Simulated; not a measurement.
# H₂Cl (doublet): one geometry, many settings at distance H1–H2 along a hydrogen transfer = 0.880 Å

What do other methods and options give for H₂Cl (doublet) at this geometry, and how long do they take?

Computed with an electronic-structure code, Gaussian basis. Level: the settings change from run to run.

12 further runs of the same task are left out: 2 for a mislabelled method, 1 that didn't finish, 9 set aside as unsound or not needed.

### 1 The system

The geometry derives from fragments relaxed apart (PBE0/def2-TZVP) and kept rigid, so it is no stationary point. A hydrogen atom is moved between rigid fragments.

3 atoms, charge 0, spin multiplicity 2.

Atoms are counted from 1 here; the program's logs count them from 0.

Bond lengths: H2–Cl3 1.531 Å.

### 2 CCSD(T) on ROHF/6-31G

Input file in.yaml:

```yaml
crystal:
  periodic: [false, false, false]
  atoms:
    - {symbol: H, position_ang: [0.000000, 0.000000, -1.097000]}
    - {symbol: H, position_ang: [0.000000, 0.000000, -0.217000]}
    - {symbol: Cl, position_ang: [0.000000, 0.000000, 1.314000]}
basis:
  gaussian: {orbitals: 6-31G}
magnetization: {spin_polarized: false, initial_magnetization: 1}
correlation: {method: ccsd_t, electrons: outside_noble_gas}
scf: {lower_state_search: off}
```

Run with:

```
dft run in.yaml --threads 1 --pin off --events-out ev --progress --plain --max-ram 2393MiB
```

The log of the run, cut to the lines that bear on the results:

```text
Functional definition: HF
  name "HF"
  cite "Fock, Z. Phys. 61, 126 (1930) doi:10.1007/BF01340294"
  parent pbe
[...]
204 factors; integrals over basis functions are off by at most 8.1e-4 eV
[...]
mean field -12531.40109523 eV, -460.5204961611 hartree, gradient 2.8e-6 eV, S^2 0.750000; 0 other end points of the search recorded, 0 dependent functions left out
5 core orbitals not correlated: weight in the atoms' cores, before any rotation towards them, 1.000 or more for the frozen orbitals, at most 0.000 for the correlated occupied ones
reference -12531.40109523 eV, -460.5204961611 hartree; 5, 4 occupied and 7, 8 virtual orbitals, 204 factors
second order -1.44940725 eV of doubles, -0.11415811 eV of singles
cycle   1  -1.82428439 eV  change   -2.6e-1 eV  update   4.4e-2
[...]
cycle   9  -1.96295430 eV  change    6.7e-6 eV  update   3.5e-6
perturbative correction -0.01685498 eV, -0.0006194092 hartree
Total energy: -12533.38090451 eV, -460.5932528101 hartree
Checks for a lower state left out: stability, starts, cluster_reference, orbital_swaps, neighbouring_geometries, increment
```

Run time: 0.27 s. Hardware: 1 thread of Arm Neoverse V1, shared host.

From the report: correlation -1.9798 eV; T1 0.024; largest double amplitude 0.09.

### 3 MP2 on UHF/STO-3G

Input file in.yaml:

```yaml
crystal:
  periodic: [false, false, false]
  atoms:
    - {symbol: H, position_ang: [0.000000, 0.000000, -1.097000]}
    - {symbol: H, position_ang: [0.000000, 0.000000, -0.217000]}
    - {symbol: Cl, position_ang: [0.000000, 0.000000, 1.314000]}
basis:
  gaussian: {orbitals: STO-3G}
magnetization: {spin_polarized: true, initial_magnetization: 1}
correlation: {method: mp2, electrons: outside_noble_gas}
accuracy: high
scf: {lower_state_search: full}
output: {forces: true}
```

Launched as before.

The log of the run, cut to the lines that bear on the results:

```text
Functional definition: HF
  name "HF"
  cite "Fock, Z. Phys. 61, 126 (1930) doi:10.1007/BF01340294"
  parent pbe
[...]
161 factors; integrals over basis functions are off by at most 7.7e-8 eV
[...]
mean field -12397.85324977 eV, -455.6127033622 hartree, gradient 9.7e-9 eV, S^2 0.779778; 7 other end points of the search recorded, 0 dependent functions left out
5 core orbitals not correlated: weight in the atoms' cores, before any rotation towards them, 1.000 or more for the frozen orbitals, at most 0.000 for the correlated occupied ones
reference -12397.85324977 eV, -455.6127033622 hartree; 5, 4 occupied and 1, 2 virtual orbitals, 161 factors
second order -0.35486547 eV of doubles, -0.00000000 eV of singles
[...]
Total energy: -12398.20811524 eV, -455.6257444277 hartree
Atom 0 at     0.000000     0.000000    -1.097000 Å, force    -0.000000    -0.000000     1.814465 eV/Å
Atom 1 at     0.000000     0.000000    -0.217000 Å, force     0.000000    -0.000000    -3.872898 eV/Å
Atom 2 at     0.000000     0.000000     1.314000 Å, force    -0.000000     0.000000     2.058433 eV/Å
Dipole moment:     0.000000     0.000000    -0.218796 e Å
```

Run time: 0.15 s. Hardware: 1 thread of Arm Neoverse V1, shared host.

From the report: ⟨S²⟩ of the determinant 0.780 (pure doublet: 0.75).

### 4 CCSDT(Q)/B on UHF/6-31G

Input file in.yaml:

```yaml
crystal:
  periodic: [false, false, false]
  atoms:
    - {symbol: H, position_ang: [0.000000, 0.000000, -1.097000]}
    - {symbol: H, position_ang: [0.000000, 0.000000, -0.217000]}
    - {symbol: Cl, position_ang: [0.000000, 0.000000, 1.314000]}
basis:
  gaussian: {orbitals: 6-31G}
magnetization: {spin_polarized: true, initial_magnetization: 1}
correlation: {method: ccsdt_q_b, electrons: outside_noble_gas}
```

The command is unchanged.

The log of the run, cut to the lines that bear on the results:

```text
Functional definition: HF
  name "HF"
  cite "Fock, Z. Phys. 61, 126 (1930) doi:10.1007/BF01340294"
  parent pbe
[...]
314 factors; integrals over basis functions are off by at most 1.3e-7 eV
[...]
mean field -12531.65285169 eV, -460.5297480402 hartree, gradient 1.5e-6 eV, S^2 0.785707; 1 other end points of the search recorded, 0 dependent functions left out
determinant -12531.65285169 eV, -460.5297480402 hartree, with singles and doubles -12533.36662814 eV, -460.5927281631 hartree
determinant -12530.17690138 eV, -460.4755078668 hartree, with singles and doubles -12531.70636607 eV, -460.5317146575 hartree
5 core orbitals not correlated: weight in the atoms' cores, before any rotation towards them, 1.000 or more for the frozen orbitals, at most 0.000 for the correlated occupied ones
reference -12531.65285169 eV, -460.5297480402 hartree; 5, 4 occupied and 7, 8 virtual orbitals, 314 factors
second order -1.32273010 eV of doubles, -0.00000000 eV of singles
cycle   1  -1.55998272 eV  change   -2.4e-1 eV  update   4.3e-2
[...]
cycle  12  -1.73208391 eV  change    3.9e-7 eV  update   3.3e-7
perturbative correction -0.00053918 eV, -0.0000198146 hartree
Total energy: -12533.38547478 eV, -460.5934207645 hartree
```

It took 2.7 s on 1 thread of Arm Neoverse V1, shared host.

From the report: ⟨S²⟩ of the determinant 0.786 (pure doublet: 0.75); correlation -1.7326 eV; T1 0.012; largest double amplitude 0.09.

### 5 NEVPT4(SD)(1,7)/6-31G

Input file in.yaml:

```yaml
crystal:
  periodic: [false, false, false]
  atoms:
    - {symbol: H, position_ang: [0.000000, 0.000000, -1.097000]}
    - {symbol: H, position_ang: [0.000000, 0.000000, -0.217000]}
    - {symbol: Cl, position_ang: [0.000000, 0.000000, 1.314000]}
basis:
  gaussian: {orbitals: 6-31G}
magnetization: {spin_polarized: false, initial_magnetization: 1}
hamiltonian: {pseudopotentials: {relativity: scalar}}
correlation: {method: fic_nevpt4_sd, electrons: valence, active_space: {window: {electrons: 1, orbitals: 7}, states: [{multiplicity: 2, weights: [1, 0.5]}]}}
accuracy: high
```

Same command.

The log of the run, cut to the lines that bear on the results:

```text
Functional definition: HF
  name "HF"
  cite "Fock, Z. Phys. 61, 126 (1930) doi:10.1007/BF01340294"
  parent pbe
[...]
323 factors; integrals over basis functions are off by at most 4.1e-9 eV
[...]
mean field -12565.39438070 eV, -461.7697263607 hartree, gradient 1.0e-8 eV, S^2 0.750000; 5 other end points of the search recorded, 0 dependent functions left out
reference -12565.39438070 eV, -461.7697263607 hartree; 10, 9 occupied and 7, 8 virtual orbitals, 323 factors
state -12565.32149737 eV, -461.7670479475 hartree
state -12553.96564738 eV, -461.3497281576 hartree
state -12565.32149737 eV, -461.7670479475 hartree; corrected -12567.32089148 eV, -461.8405243258 hartree
state -12553.96564738 eV, -461.3497281576 hartree; corrected -12561.17901912 eV, -461.6148146796 hartree
WARN: 5 active orbitals are nearly empty or full. The corrections depend on them more than the energy does, and are more stable in an active space without them
WARN: the results are in doubt because a perturber of the state at -12553.96564738 eV, -461.3497281576 hartree has the amplitude 0.73; its orbitals belong in the active space
Total energy: -12565.27360069 eV, -461.7652877771 hartree
Relativity: scalar
In doubt: a perturber of the state at -12553.96564738 eV, -461.3497281576 hartree has the amplitude 0.73; its orbitals belong in the active space
```

Run time: 0.9 s. Hardware: 1 thread of Arm Neoverse V1, shared host.

From the report: 5 determinants; active occupations (of the averaged states) 0.67, 0.33, 0.00, 0.00, 0.00, 0.00, 0.00. Mind the lines of doubt at the end of the log.

### 6 CISDT/STO-3G

Input file in.yaml:

```yaml
crystal:
  periodic: [false, false, false]
  atoms:
    - {symbol: H, position_ang: [0.000000, 0.000000, -1.097000]}
    - {symbol: H, position_ang: [0.000000, 0.000000, -0.217000]}
    - {symbol: Cl, position_ang: [0.000000, 0.000000, 1.314000]}
basis:
  gaussian: {orbitals: STO-3G}
magnetization: {spin_polarized: false, initial_magnetization: 1}
correlation: {active_space: {ras: {orbitals: [4, 1, 1], electrons: 9, max_holes: 3, max_particles: 3}, fixed_orbitals: true}}
scf: {lower_state_search: off}
```

Same command.

The log of the run:

```text
Functional definition: HF
  name "HF"
  cite "Fock, Z. Phys. 61, 126 (1930) doi:10.1007/BF01340294"
  parent pbe
  exchange = exact_x
  correlation = 0
these checks for a lower state are left out or cut short: stability, starts, cluster_reference, orbital_swaps, neighbouring_geometries, increment
115 factors; integrals over basis functions are off by at most 3.8e-5 eV
mean field evaluation 1: about -12396.7180 eV, gradient 8.2e0 eV
mean field evaluation 2: about -12396.7330 eV, gradient 8.2e0 eV
mean field evaluation 4: about -12397.5808 eV, gradient 1.0e0 eV
mean field evaluation 8: about -12397.6277 eV, gradient 3.2e-5 eV
mean field -12397.62766815 eV, -455.6044133905 hartree, gradient 9.1e-7 eV, S^2 0.750000; 0 other end points of the search recorded, 0 dependent functions left out
reference -12397.62766815 eV, -455.6044133905 hartree; 10, 9 occupied and 1, 2 virtual orbitals, 115 factors
state -12398.49215636 eV, -455.6361827463 hartree
Total energy: -12398.49215636 eV, -455.6361827463 hartree
Checks for a lower state left out: stability, starts, cluster_reference, orbital_swaps, neighbouring_geometries, increment
```

Run time: 0.06 s. Hardware: 1 thread of Arm Neoverse V1, shared host.

From the report: 32 determinants.

### 7 BCCD(T) on UHF/6-31G*

Input file in.yaml:

```yaml
crystal:
  periodic: [false, false, false]
  atoms:
    - {symbol: H, position_ang: [0.000000, 0.000000, -1.097000]}
    - {symbol: H, position_ang: [0.000000, 0.000000, -0.217000]}
    - {symbol: Cl, position_ang: [0.000000, 0.000000, 1.314000]}
basis:
  gaussian: {orbitals: "6-31G*"}
magnetization: {spin_polarized: true, initial_magnetization: 1}
hamiltonian: {pseudopotentials: {relativity: none}}
correlation: {method: bccd_t, electrons: all, diis_vectors: 1}
scf: {lower_state_search: off}
output: {forces: true}
```

The command is unchanged.

The log of the run, cut to the lines that bear on the results:

```text
Functional definition: HF
  name "HF"
  cite "Fock, Z. Phys. 61, 126 (1930) doi:10.1007/BF01340294"
  parent pbe
[...]
228 factors; integrals over basis functions are off by at most 8.3e-4 eV
[...]
mean field -12531.90757812 eV, -460.5391090639 hartree, gradient 1.8e-6 eV, S^2 0.791224; 0 other end points of the search recorded, 0 dependent functions left out
reference -12531.90757812 eV, -460.5391090639 hartree; 10, 9 occupied and 13, 14 virtual orbitals, 228 factors
second order -3.86202868 eV of doubles, -0.00000000 eV of singles
cycle   1  -4.28520622 eV  change   -4.2e-1 eV  update   4.7e-2
[...]
cycle  14  -4.45908222 eV  change   -9.8e-8 eV  update   7.0e-7
perturbative correction -0.07805460 eV, -0.0028684535 hartree
[...]
Total energy: -12536.44471493 eV, -460.7058457663 hartree
Atom 0 at     0.000000     0.000000    -1.097000 Å, force     0.000000    -0.000000     0.251406 eV/Å
Atom 1 at     0.000000     0.000000    -0.217000 Å, force     0.000000    -0.000000    -1.116922 eV/Å
Atom 2 at     0.000000     0.000000     1.314000 Å, force     0.000000     0.000000     0.865517 eV/Å
Dipole moment:    -0.000000    -0.000000    -0.277866 e Å
Checks for a lower state left out: starts, cluster_reference, orbital_swaps, neighbouring_geometries, increment
```

It took 1.4 s on 1 thread of Arm Neoverse V1, shared host.

From the report: ⟨S²⟩ of the determinant 0.791 (pure doublet: 0.75); correlation -4.5371 eV; largest double amplitude 0.08.

### 8 CASSCF(3,10)/def2-mTZVP

Input file in.yaml:

```yaml
crystal:
  periodic: [false, false, false]
  atoms:
    - {symbol: H, position_ang: [0.000000, 0.000000, -1.097000]}
    - {symbol: H, position_ang: [0.000000, 0.000000, -0.217000]}
    - {symbol: Cl, position_ang: [0.000000, 0.000000, 1.314000]}
basis:
  gaussian: {orbitals: def2-mTZVP}
magnetization: {spin_polarized: false, initial_magnetization: 1}
correlation: {active_space: {window: {electrons: 3, orbitals: 10}}}
accuracy: high
output: {forces: true}
```

Launched as before.

The log of the run, cut to the lines that bear on the results:

```text
Functional definition: HF
  name "HF"
  cite "Fock, Z. Phys. 61, 126 (1930) doi:10.1007/BF01340294"
  parent pbe
[...]
425 factors; integrals over basis functions are off by at most 3.9e-9 eV
[...]
mean field -12532.36583853 eV, -460.5559498231 hartree, gradient 2.3e-8 eV, S^2 0.750000; 3 other end points of the search recorded, 0 dependent functions left out
reference -12532.36583853 eV, -460.5559498231 hartree; 10, 9 occupied and 18, 19 virtual orbitals, 425 factors
state -12533.17467129 eV, -460.5856738790 hartree
[...]
WARN: the results are in doubt because the forces break the atoms' symmetry
Total energy: -12533.17467129 eV, -460.5856738790 hartree
Atom 0 at     0.000000     0.000000    -1.097000 Å, force     0.000070    -0.000977     1.472097 eV/Å
Atom 1 at     0.000000     0.000000    -0.217000 Å, force    -0.000110     0.001538    -3.098603 eV/Å
Atom 2 at     0.000000     0.000000     1.314000 Å, force     0.000040    -0.000561     1.626506 eV/Å
Dipole moment:     0.000668    -0.009350    -0.221638 e Å
In doubt: the forces break the atoms' symmetry
```

Wall time 8 s (1 thread of Arm Neoverse V1, shared host).

From the report: 450 determinants; active occupations 1.98, 1.00, 0.01, 0.01, 0.00, 0.00, 0.00, 0.00, 0.00, 0.00. The program marks this result as in doubt; its last lines say why.

### 9 CCSDTQ on UHF/6-31G

Input file in.yaml:

```yaml
crystal:
  periodic: [false, false, false]
  atoms:
    - {symbol: H, position_ang: [0.000000, 0.000000, -1.097000]}
    - {symbol: H, position_ang: [0.000000, 0.000000, -0.217000]}
    - {symbol: Cl, position_ang: [0.000000, 0.000000, 1.314000]}
basis:
  gaussian: {orbitals: 6-31G}
magnetization: {spin_polarized: true, initial_magnetization: 1}
correlation: {method: ccsdtq, electrons: valence}
output: {forces: true}
```

Launched as before.

The log of the run, cut to the lines that bear on the results:

```text
Functional definition: HF
  name "HF"
  cite "Fock, Z. Phys. 61, 126 (1930) doi:10.1007/BF01340294"
  parent pbe
[...]
314 factors; integrals over basis functions are off by at most 1.3e-7 eV
[...]
mean field -12531.65285169 eV, -460.5297480402 hartree, gradient 1.5e-6 eV, S^2 0.785707; 1 other end points of the search recorded, 0 dependent functions left out
determinant -12531.65285169 eV, -460.5297480402 hartree, with singles and doubles -12533.36662814 eV, -460.5927281631 hartree
determinant -12530.17690138 eV, -460.4755078668 hartree, with singles and doubles -12531.70636607 eV, -460.5317146575 hartree
5 core orbitals not correlated: weight in the atoms' cores, before any rotation towards them, 1.000 or more for the frozen orbitals, at most 0.000 for the correlated occupied ones
reference -12531.65285169 eV, -460.5297480402 hartree; 5, 4 occupied and 7, 8 virtual orbitals, 314 factors
second order -1.32273010 eV of doubles, -0.00000000 eV of singles
cycle   1  -1.55998277 eV  change   -2.4e-1 eV  update   4.3e-2
[...]
cycle  12  -1.73274822 eV  change    4.7e-7 eV  update   8.2e-7
[...]
Total energy: -12533.38559991 eV, -460.5934253628 hartree
Atom 0 at     0.000000     0.000000    -1.097000 Å, force     0.000000    -0.000000     0.385680 eV/Å
Atom 1 at     0.000000     0.000000    -0.217000 Å, force    -0.000000     0.000000    -1.967142 eV/Å
Atom 2 at     0.000000     0.000000     1.314000 Å, force     0.000000    -0.000000     1.581462 eV/Å
Dipole moment:    -0.000000    -0.000000    -0.294540 e Å
```

Wall time 86 s (1 thread of Arm Neoverse V1, shared host); peak memory 0.92 GiB.

From the report: ⟨S²⟩ of the determinant 0.786 (pure doublet: 0.75); correlation -1.7327 eV; T1 0.012; largest double amplitude 0.09.

### 10 All runs side by side

Where basis and cores are those of an earlier FCI/6-31G run (-12533.3856 eV), and the state is the same kind, the miss against it is given. † marks a result that the program doubts.

```tsv
level	correlated	functions	energy (eV)	from FCI (meV)	time
CCSD(T) on ROHF/6-31G	outside noble gas	17	-12533.3809	4.7	0.27 s
MP2 on UHF/STO-3G	outside noble gas	11	-12398.2081		0.15 s
CCSDT(Q)/B on UHF/6-31G	outside noble gas	17	-12533.3855	0.1	2.7 s
NEVPT4(SD)(1,7)/6-31G (mean of several states, relativity set) †	valence	17	-12565.2736		0.9 s
CISDT/STO-3G	valence	11	-12398.4922		0.06 s
BCCD(T) on UHF/6-31G*	all	23	-12536.4447		1.4 s
CASSCF(3,10)/def2-mTZVP †		28	-12533.1747		8 s
CCSDTQ on UHF/6-31G	valence	17	-12533.3856	0.0	86 s
```

### 11 Results

| quantity | value |
| --- | --- |
| runs | 8 |
| quickest | CISDT/STO-3G, 0.06 s |
| slowest | CCSDTQ on UHF/6-31G, 86 s |

**Reading.** Total energies in different bases, with other cores or another treatment of relativity can't be set against each other. CCSDTQ on UHF/6-31G took 1434 times as long as CISDT/STO-3G; the jobs differ in more than the method. Among the correlated runs with a miss given, it spans +0 to +5 meV.
